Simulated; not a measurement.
**The beryllium atom (singlet): density functionals in 6-31G**

Aim: run the beryllium atom (singlet) with a set of functionals in one basis and compare levels, spin and time.

Computed with an electronic-structure code, Gaussian basis. Level: 6-31G, all electrons in the functionals, frozen cores in the correlation of double hybrids and RPA.

To be run: SPW92, PBE, BLYP, revPBE, r2SCAN, B97M-V, PBE0, B3LYP, r2SCANh, r2SCAN0, BHLYP, CAM-B3LYP, wB97X-V, wB97M-V, HSE06, B2PLYP, PBE-QIDH, RPA-PBE.

### Step 1. The atom

A free atom, in its lowest state of this spin that the program finds.

1 atom, charge 0, spin multiplicity 1.

No dispersion term is added; B97M-V, wB97X-V, wB97M-V hold VV10 nonlocal correlation. B3LYP takes the VWN-RPA correlation. HSE06 is the plane-wave form.

### Step 2. SPW92 (unrestricted)

The input, in.yaml:

```yaml
crystal:
  periodic: [false, false, false]
  atoms:
    - {symbol: Be, position_ang: [0.000000, 0.000000, 0.000000]}
basis:
  gaussian: {orbitals: 6-31G}
magnetization: {spin_polarized: true, initial_magnetization: 0}
hamiltonian: {xc: {name: SPW92}}
```

Command:

```console
dft run in.yaml --threads 1 --pin off --events-out ev --progress --plain --max-ram 3916MiB
```

Standard output:

```text
Functional definition: SPW92
  name "SPW92"
  cite "Dirac, Proc. Camb. Phil. Soc. 26, 376 (1930) doi:10.1017/S0305004100016108"
  cite "Slater, Phys. Rev. 81, 385 (1951) doi:10.1103/PhysRev.81.385"
  cite "Perdew & Wang, Phys. Rev. B 45, 13244 (1992) doi:10.1103/PhysRevB.45.13244"
  exchange = slater_x
  correlation = pw_c
36 factors; integrals over basis functions are off by at most 2.7e-4 eV
mean field evaluation 1: about -392.9194 eV, gradient 5.6e-2 eV
mean field evaluation 2: about -392.9194 eV, gradient 5.7e-2 eV
mean field evaluation 4: about -392.9194 eV, gradient 3.8e-4 eV
mean field -392.91938242 eV, -14.4395209734 hartree, gradient 8.1e-5 eV, S^2 0.000000; 0 other end points of the search recorded, 0 dependent functions left out
reference -392.91939978 eV, -14.4395216115 hartree; 2, 2 occupied and 7, 7 virtual orbitals, 36 factors
Total energy: -392.91939978 eV, -14.4395216115 hartree
```

Wall time 0.13 s (1 thread of Intel Xeon, shared host).

From the report: ⟨S²⟩ of the determinant 0.000 (pure singlet: 0.00).

### Step 3. PBE (unrestricted)

in.yaml: that of step 2 with these lines changed.

```diff
@@ -7,2 +7,3 @@
 magnetization: {spin_polarized: true, initial_magnetization: 0}
-hamiltonian: {xc: {name: SPW92}}
+hamiltonian: {xc: {name: PBE}}
+output: {orbitals: {seedname: orbitals}}
```

Launched as before.

Standard output:

```text
Functional definition: PBE
  name "PBE"
  cite "Perdew, Burke & Ernzerhof, Phys. Rev. Lett. 77, 3865 (1996) doi:10.1103/PhysRevLett.77.3865"
  parent pbe
  parameter kappa = 0.804
  parameter beta = 0.06672455060314922
  exchange = pbe_x(kappa = kappa, mu = beta*pi^2/3)
  correlation = pbe_c(beta = beta)
36 factors; integrals over basis functions are off by at most 2.7e-4 eV
mean field evaluation 1: about -397.9622 eV, gradient 3.2e-2 eV
mean field evaluation 2: about -397.9619 eV, gradient 3.8e-2 eV
mean field evaluation 4: about -397.9619 eV, gradient 3.0e-4 eV
mean field evaluation 8: about -396.9402 eV, gradient 3.5e0 eV
mean field -397.96194470 eV, -14.6248317193 hartree, gradient 4.3e-7 eV, S^2 0.000000; 1 other end points of the search recorded, 0 dependent functions left out
reference -397.96196346 eV, -14.6248324089 hartree; 2, 2 occupied and 7, 7 virtual orbitals, 36 factors
Total energy: -397.96196346 eV, -14.6248324089 hartree
```

Run time: 0.22 s. Hardware: 1 thread of Intel Xeon, shared host.

From the report: ⟨S²⟩ of the determinant 0.000 (pure singlet: 0.00).

### Step 4. BLYP (unrestricted)

in.yaml: that of step 3 with these lines changed.

```diff
@@ -7,3 +7,2 @@
 magnetization: {spin_polarized: true, initial_magnetization: 0}
-hamiltonian: {xc: {name: PBE}}
-output: {orbitals: {seedname: orbitals}}
+hamiltonian: {xc: {name: BLYP}}
```

The command is unchanged.

Standard output:

```text
Functional definition: BLYP
  name "BLYP"
  cite "Becke, Phys. Rev. A 38, 3098 (1988) doi:10.1103/PhysRevA.38.3098"
  cite "Lee, Yang & Parr, Phys. Rev. B 37, 785 (1988) doi:10.1103/PhysRevB.37.785"
  parameter beta = 0.0042
  parameter a = 0.04918
  parameter b = 0.132
  parameter c = 0.2533
  parameter d = 0.349
  exchange = b88_x(beta = beta)
  correlation = lyp_c(a = a, b = b, c = c, d = d)
36 factors; integrals over basis functions are off by at most 2.7e-4 eV
mean field evaluation 1: about -398.8028 eV, gradient 7.0e-2 eV
mean field evaluation 2: about -398.8028 eV, gradient 7.5e-2 eV
mean field evaluation 4: about -398.8029 eV, gradient 3.1e-4 eV
mean field evaluation 8: about -397.6910 eV, gradient 3.6e0 eV
mean field -398.80291181 eV, -14.6557366907 hartree, gradient 1.7e-6 eV, S^2 0.000000; 1 other end points of the search recorded, 0 dependent functions left out
reference -398.80308633 eV, -14.6557431043 hartree; 2, 2 occupied and 7, 7 virtual orbitals, 36 factors
Total energy: -398.80308633 eV, -14.6557431043 hartree
```

It took 0.19 s on 1 thread of Intel Xeon, shared host.

From the report: ⟨S²⟩ of the determinant 0.000 (pure singlet: 0.00).

### Step 5. revPBE (unrestricted)

in.yaml: that of step 4 with these lines changed.

```diff
@@ -7,2 +7,2 @@
 magnetization: {spin_polarized: true, initial_magnetization: 0}
-hamiltonian: {xc: {name: BLYP}}
+hamiltonian: {xc: {name: revPBE}}
```

The command is unchanged.

Standard output:

```text
Functional definition: revPBE
  name "revPBE"
  cite "Zhang & Yang, Phys. Rev. Lett. 80, 890 (1998) doi:10.1103/PhysRevLett.80.890"
  cite "Perdew, Burke & Ernzerhof, Phys. Rev. Lett. 77, 3865 (1996) doi:10.1103/PhysRevLett.77.3865"
  parameter kappa = 1.245
  parameter beta = 0.06672455060314922
  exchange = pbe_x(kappa = kappa, mu = beta*pi^2/3)
  correlation = pbe_c(beta = beta)
36 factors; integrals over basis functions are off by at most 2.7e-4 eV
mean field evaluation 1: about -398.9014 eV, gradient 2.3e-2 eV
mean field evaluation 2: about -398.9009 eV, gradient 2.8e-2 eV
mean field evaluation 4: about -398.9009 eV, gradient 1.7e-4 eV
mean field evaluation 8: about -397.9081 eV, gradient 3.5e0 eV
mean field -398.90092368 eV, -14.6593385605 hartree, gradient 5.4e-8 eV, S^2 0.000000; 1 other end points of the search recorded, 0 dependent functions left out
reference -398.90094703 eV, -14.6593394187 hartree; 2, 2 occupied and 7, 7 virtual orbitals, 36 factors
Total energy: -398.90094703 eV, -14.6593394187 hartree
```

It took 0.23 s on 1 thread of Intel Xeon, shared host.

From the report: ⟨S²⟩ of the determinant 0.000 (pure singlet: 0.00).

### Step 6. r2SCAN (unrestricted)

in.yaml: that of step 5 with these lines changed.

```diff
@@ -7,2 +7,2 @@
 magnetization: {spin_polarized: true, initial_magnetization: 0}
-hamiltonian: {xc: {name: revPBE}}
+hamiltonian: {xc: {name: r2SCAN}}
```

The command is unchanged.

Standard output:

```text
Functional definition: r2SCAN
  name "r2SCAN"
  cite "Furness, Kaplan, Ning, Perdew & Sun, J. Phys. Chem. Lett. 11, 8208 (2020) doi:10.1021/acs.jpclett.0c02405"
  cite "Furness, Kaplan, Ning, Perdew & Sun, J. Phys. Chem. Lett. 11, 9248 (2020) doi:10.1021/acs.jpclett.0c03077"
  parent r2scan
  parameter k0 = 0.174
  parameter k1 = 0.065
  parameter a1 = 4.9479
  exchange = r2scan_x(k0 = k0, k1 = k1, a1 = a1)
  correlation = r2scan_c
36 factors; integrals over basis functions are off by at most 2.7e-4 eV
mean field evaluation 1: about -398.4767 eV, gradient 2.6e-2 eV
mean field evaluation 2: about -398.4770 eV, gradient 5.3e-2 eV
mean field evaluation 4: about -398.4770 eV, gradient 6.9e-5 eV
mean field evaluation 8: about -397.6928 eV, gradient 3.4e0 eV
mean field evaluation 16: about -398.4770 eV, gradient 7.8e-6 eV
mean field -398.47701235 eV, -14.6437601065 hartree, gradient 7.8e-6 eV, S^2 0.000000; 2 other end points of the search recorded, 0 dependent functions left out
reference -398.47702037 eV, -14.6437604010 hartree; 2, 2 occupied and 7, 7 virtual orbitals, 36 factors
Total energy: -398.47702037 eV, -14.6437604010 hartree
```

Run time: 0.59 s. Hardware: 1 thread of Intel Xeon, shared host.

From the report: ⟨S²⟩ of the determinant 0.000 (pure singlet: 0.00).

### Step 7. B97M-V (unrestricted)

in.yaml: that of step 6 with these lines changed.

```diff
@@ -7,2 +7,2 @@
 magnetization: {spin_polarized: true, initial_magnetization: 0}
-hamiltonian: {xc: {name: r2SCAN}}
+hamiltonian: {xc: {name: B97M-V}}
```

Same command.

Standard output (excerpt; [...] marks lines left out):

```text
Functional definition: B97M-V
  name "B97M-V"
  cite "Mardirossian & Head-Gordon, J. Chem. Phys. 142, 074111 (2015) doi:10.1063/1.4907719"
  cite "Becke, J. Chem. Phys. 107, 8554 (1997) doi:10.1063/1.475007"
  cite "Vydrov & Van Voorhis, J. Chem. Phys. 133, 244103 (2010) doi:10.1063/1.3521275"
  # Of w^i u^j: cxij and so on, Table III.
[...]
  gx(w, u) = cx00 + cx01*u + cx02*u^2 + (cx10 + cx11*u)*w
  gss(w, u) = css00 + css02*u^2 + css10*w + (css32*w^3 + css42*w^4)*u^2
  gos(w, u) = cos00 + cos01*u + cos03*u^3 + cos10*w + cos32*w^3*u^2
[...]
      + integral(e_c_pw_mod_opposite_spin*gos(b97_w_opposite, b97_u_opposite)) + vv10(b, c)
36 factors; integrals over basis functions are off by at most 2.7e-4 eV
[...]
mean field -399.53373969 eV, -14.6825941200 hartree, gradient 2.4e-6 eV, S^2 0.000000; 0 other end points of the search recorded, 0 dependent functions left out
reference -399.53377007 eV, -14.6825952363 hartree; 2, 2 occupied and 7, 7 virtual orbitals, 36 factors
Total energy: -399.53377007 eV, -14.6825952363 hartree
```

It took 0.43 s on 1 thread of Intel Xeon, shared host.

From the report: ⟨S²⟩ of the determinant 0.000 (pure singlet: 0.00).

### Step 8. PBE0 (unrestricted)

in.yaml: that of step 7 with these lines changed.

```diff
@@ -7,2 +7,3 @@
 magnetization: {spin_polarized: true, initial_magnetization: 0}
-hamiltonian: {xc: {name: B97M-V}}
+hamiltonian: {xc: {name: PBE0}}
+output: {orbitals: {seedname: orbitals}}
```

The command is unchanged.

Standard output:

```text
Functional definition: PBE0
  name "PBE0"
  cite "Adamo & Barone, J. Chem. Phys. 110, 6158 (1999) doi:10.1063/1.478522"
  cite "Perdew, Burke & Ernzerhof, Phys. Rev. Lett. 77, 3865 (1996) doi:10.1103/PhysRevLett.77.3865"
  parent pbe
  parameter a = 0.25
  parameter kappa = 0.804
  parameter beta = 0.06672455060314922
  exchange = (1 - a)*pbe_x(kappa = kappa, mu = beta*pi^2/3) + a*exact_x
  correlation = pbe_c(beta = beta)
36 factors; integrals over basis functions are off by at most 2.7e-4 eV
mean field evaluation 1: about -398.1548 eV, gradient 4.0e-2 eV
mean field evaluation 2: about -398.1544 eV, gradient 3.9e-2 eV
mean field evaluation 4: about -398.1545 eV, gradient 6.1e-6 eV
mean field evaluation 8: about -398.1545 eV, gradient 2.8e-6 eV
mean field -398.15445056 eV, -14.6319061794 hartree, gradient 2.8e-6 eV, S^2 0.000000; 1 other end points of the search recorded, 0 dependent functions left out
reference -398.15446461 eV, -14.6319066957 hartree; 2, 2 occupied and 7, 7 virtual orbitals, 36 factors
Total energy: -398.15446461 eV, -14.6319066957 hartree
```

Run time: 0.26 s. Hardware: 1 thread of Intel Xeon, shared host.

From the report: ⟨S²⟩ of the determinant 0.000 (pure singlet: 0.00).

### Step 9. B3LYP (unrestricted)

in.yaml: that of step 8 with these lines changed.

```diff
@@ -7,3 +7,2 @@
 magnetization: {spin_polarized: true, initial_magnetization: 0}
-hamiltonian: {xc: {name: PBE0}}
-output: {orbitals: {seedname: orbitals}}
+hamiltonian: {xc: {name: B3LYP}}
```

Launched as before.

Standard output (excerpt; [...] marks lines left out):

```text
Functional definition: B3LYP
  name "B3LYP"
  cite "Stephens, Devlin, Chabalowski & Frisch, J. Phys. Chem. 98, 11623 (1994) doi:10.1021/j100096a001"
  cite "Becke, Phys. Rev. A 38, 3098 (1988) doi:10.1103/PhysRevA.38.3098"
  cite "Lee, Yang & Parr, Phys. Rev. B 37, 785 (1988) doi:10.1103/PhysRevB.37.785"
  cite "Vosko, Wilk & Nusair, Can. J. Phys. 58, 1200 (1980) doi:10.1139/p80-159"
[...]
36 factors; integrals over basis functions are off by at most 2.7e-4 eV
[...]
mean field -399.13819624 eV, -14.6680581662 hartree, gradient 6.4e-7 eV, S^2 0.000000; 1 other end points of the search recorded, 0 dependent functions left out
reference -399.13832628 eV, -14.6680629452 hartree; 2, 2 occupied and 7, 7 virtual orbitals, 36 factors
Total energy: -399.13832628 eV, -14.6680629452 hartree
```

Wall time 0.26 s (1 thread of Intel Xeon, shared host).

From the report: ⟨S²⟩ of the determinant 0.000 (pure singlet: 0.00).

### Step 10. r2SCANh (unrestricted)

in.yaml: that of step 9 with these lines changed.

```diff
@@ -7,2 +7,2 @@
 magnetization: {spin_polarized: true, initial_magnetization: 0}
-hamiltonian: {xc: {name: B3LYP}}
+hamiltonian: {xc: {name: r2SCANh}}
```

Same command.

Standard output (excerpt; [...] marks lines left out):

```text
Functional definition: r2SCANh
  name "r2SCANh"
  cite "Bursch, Neugebauer, Ehlert & Grimme, J. Chem. Phys. 156, 134105 (2022) doi:10.1063/5.0086040"
  cite "Furness, Kaplan, Ning, Perdew & Sun, J. Phys. Chem. Lett. 11, 8208 (2020) doi:10.1021/acs.jpclett.0c02405"
  cite "Furness, Kaplan, Ning, Perdew & Sun, J. Phys. Chem. Lett. 11, 9248 (2020) doi:10.1021/acs.jpclett.0c03077"
  parent r2scan
[...]
36 factors; integrals over basis functions are off by at most 2.7e-4 eV
[...]
mean field -398.49499598 eV, -14.6444209928 hartree, gradient 7.6e-6 eV, S^2 0.000000; 2 other end points of the search recorded, 0 dependent functions left out
reference -398.49500327 eV, -14.6444212606 hartree; 2, 2 occupied and 7, 7 virtual orbitals, 36 factors
Total energy: -398.49500327 eV, -14.6444212606 hartree
```

Run time: 0.59 s. Hardware: 1 thread of Intel Xeon, shared host.

From the report: ⟨S²⟩ of the determinant 0.000 (pure singlet: 0.00).

(Continued in part 2 of 2.)
